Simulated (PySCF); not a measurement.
## C5H8: calculation against experiment

**Experimental background.**

From NIST CCCBDB Release 22 (SRD 101), experimental dipoles, for the gas: dipole moment 0.549 D.

How close the calculation comes is told at the end.

Species: C5H8.
SMILES with atom numbers: `[CH2:1]=[C:2]=[C:3]([CH3:4])[CH3:5]` (hydrogens: H6, H7 on C1; H8, H9, H10 on C4; H11, H12, H13 on C5)

Cartesian coordinates in Å at the PBE0-D3(BJ)/def2-SVP level; atoms count from 1:
```xyz
13
C5H8 angstrom
C      2.342    0.428    0.408
C      1.073    0.196    0.187
C     -0.201   -0.037   -0.035
C     -1.065    0.943   -0.782
C     -0.868   -1.297    0.446
H      2.679    0.952    1.310
H      3.114    0.107   -0.301
H     -0.501    1.832   -1.093
H     -1.911    1.269   -0.154
H     -1.496    0.472   -1.681
H     -1.705   -1.056    1.123
H     -0.168   -1.953    0.979
H     -1.294   -1.857   -0.404
```

The PySCF runs (gas phase, on this PBE0-D3(BJ)/def2-SVP geometry; no spin–orbit coupling):

| level | job | basis functions |
| --- | --- | --- |
| B3LYP/pcSseg-2 | shieldings | 292 |
| HF/pcSseg-2 | shieldings | 292 |
| KT3/pcSseg-2 | shieldings | 292 |
| LDA/pcSseg-2 | shieldings | 292 |
| PBE0/pcSseg-2 | shieldings | 292 |
| mPW1PW91/pcSseg-2 | shieldings | 292 |
| PBE0/6-311+G(2d,p) | shieldings, charges and field gradients | 183 |
| PBE0/STO-3G | shieldings, charges and field gradients | 33 |
| PBE0/def2-SVP | 10 singlets by full TDDFT, 4 Tamm–Dancoff triplets, polarisability | 110 |
| WP04/pcSseg-2 | shieldings | 292 |
| PBE0/6-31+G* | 10 singlets by full TDDFT, 4 Tamm–Dancoff triplets, polarisability | 106 |
| PBE0/aug-cc-pVDZ | 10 singlets by full TDDFT, 4 Tamm–Dancoff triplets, polarisability | 187 |

All basis functions are spherical.

**Comparison with experiment**

**Dipole moment.** Measured: 0.549 D (NIST CCCBDB Release 22 (SRD 101), experimental dipoles).

| level | computed (D) | computed − measured (D) | % (from the printed values) |
| --- | --- | --- | --- |
| B3LYP/pcSseg-2 | 0.634 | +0.085 | +15 |
| HF/pcSseg-2 | 0.677 | +0.128 | +23 |
| KT3/pcSseg-2 | 0.605 | +0.056 | +10 |
| LDA/pcSseg-2 | 0.647 | +0.098 | +18 |
| PBE0/pcSseg-2 | 0.633 | +0.084 | +15 |
| mPW1PW91/pcSseg-2 | 0.634 | +0.085 | +15 |
| PBE0/6-311+G(2d,p) | 0.645 | +0.096 | +17 |
| PBE0/STO-3G | 0.525 | -0.024 | -4 |
| PBE0/def2-SVP | 0.635 | +0.086 | +16 |
| WP04/pcSseg-2 | 0.619 | +0.070 | +13 |
| PBE0/6-31+G* | 0.638 | +0.089 | +16 |
| PBE0/aug-cc-pVDZ | 0.634 | +0.085 | +15 |

12 of the 33 levels run are shown, the closest and the furthest among them. The computed dipoles belong to one fixed geometry; measured ones are averaged over vibrations unless marked μe. Magnitudes are compared, not signs.

No measured geometry was used, and the causes of the misses weren't examined.

Cost: 12 timed runs behind this (inputs of 13 atoms) needed 2.6 to 43 s of wall time each (median 22 s), on one thread of Arm Neoverse V2 (where recorded). Among them: PBE0/STO-3G NMR shielding, 2.6 s; TDDFT PBE0/def2-SVP, 8.5 s; TDDFT PBE0/aug-cc-pVDZ, 17 s; B3LYP/pcSseg-2 NMR shielding, 28 s; LDA/pcSseg-2 NMR shielding, 30 s; WP04/pcSseg-2 NMR shielding, 43 s. The times give a sense of scale, and aren't a controlled comparison. Some hosts were shared with other jobs.
